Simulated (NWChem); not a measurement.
**NO (nitric oxide) at USVWN5/def2-TZVPPD**

We compute energy and forces of NO (nitric oxide). 

The calculation is run with NWChem 7.3.0.

1 further run of the same task is left out (set aside as unsound or not needed).

### Step 1. Starting point

NO has 2 atoms, charge 0, and is taken as a doublet. As SMILES, `[N]=O`. Geometry: relaxed at PBE0-D4/def2-TZVP.

Bond lengths: N1–O2 1.140 Å.

### Step 2. Energy and forces at USVWN5/def2-TZVPPD

File a.xyz:

```xyz
2

N     -0.483620     0.177030    -0.243990
O      0.483620    -0.177030     0.243990
```

File a.nw:

```
start a
memory 2200 mb

geometry units angstrom noautosym nocenter noautoz
 load a.xyz
end

basis spherical bse
 * library def2-TZVPPD
end

dft
 xc slater vwn_5
 mult 2
 grid xfine
 convergence energy 1e-08
 iterations 100
 mulliken
 print medium
end

task dft gradient
```

On the command line:

```console
nwchem a.nw > a.out
```

Q: Predict the results. Wanted: total energy; dipole moment; HOMO energy; ⟨S²⟩; largest force on an atom.

Answer, from the run:

At USVWN5/def2-TZVPPD:

| quantity | value |
| --- | --- |
| total energy | -128.97540 Eh |
| dipole moment | 0.27 D |
| HOMO energy (highest over α and β) | -4.41 eV |
| ⟨S²⟩ | 0.751 |
| largest force on an atom | 0.731 eV/Å |

What this shows: The run may have ended on a state above the lowest. The largest force is 0.73 eV/Å: the shape isn't a stationary point for this species at this level. The SCF solution is unstable: a lower one exists. The measured dipole moment is 0.15 D (NIST CCCBDB); the computed value is 0.12 D (78 %) too high.

**Sources of the measured values.**

NIST CCCBDB quotes, for the gas: dipole moment 0.15 D.

The NWChem run behind this (2 atoms in its input) took 13 s of wall time on one thread of Intel Xeon Platinum 8488C (Sapphire Rapids). The host was shared with other jobs, which can slow a run.
